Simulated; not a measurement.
In DFT-r²SCAN with PAW potentials, SrTiO3 in the cubic perovskite structure (Pm-3m) relaxes to a = 3.908 Å. Sr has 12 nearest neighbours from 2.76 Å (cuboctahedral); Ti has 6 nearest neighbours from 1.95 Å (octahedral). Against the elements it lies at -3.42 eV/atom, with no fitted shifts.

It is gapped at this level: 2.27 eV (indirect). The valence maximum lies at R and the conduction minimum at Γ. HSE06 on the same cell gives 3.32 eV. Gap from r²SCAN with spin–orbit coupling: 2.25 eV.

The bulk modulus is 189 GPa. The relaxed-ion elastic constants in GPa are C11 = 352, C12 = 108, C44 = 122. The elastic constants imply a Debye temperature near 706 K. Perturbation theory gives ε∞ = 5.64. Born charges are Sr +2.52, Ti +7.14, O -3.22 e. The phonon dispersion is unstable, down to 93i cm⁻¹. Without the LO–TO term the highest mode at Γ lies at 535 cm⁻¹. Bader charges are Sr +1.63, Ti +2.34, O -1.32 e.

Measured, for comparison: gap (eV) 3.59 [indirect; static lattice; as given in Anna Miglio, Véronique Brousseau-Couture, Emile Godbout et al., npj Computational Materials (2020), arXiv:2011.12765] against 2.27 (2.25 with spin–orbit coupling); HSE06 3.32; a (Å) 3.890 [0 K or low temperature; 0 K; as given in D. I. Bilc, R. Orlando, R. Shaltaf et al., Physical Review B (2008), arXiv:0805.0753] against 3.908; ε∞ 5.20 [temperature not stated; as given in Aleksandr Pishtshev, Physica B Condensed Matter (2010), arXiv:1006.0353] against 5.64. The calculation is for a static lattice.

Symmetry was held in the r²SCAN relaxation. No spin polarisation was allowed. The references are the lowest solids computed at this level, not always the standard phases (solids in place of the gases). Spin–orbit coupling is left out wherever it is not named.

Potentials: the earlier of the program's two PAW sets. The files were generated under PBE; for other functionals the program regenerates the frozen cores, and for LDA and PBEsol the local potential too.
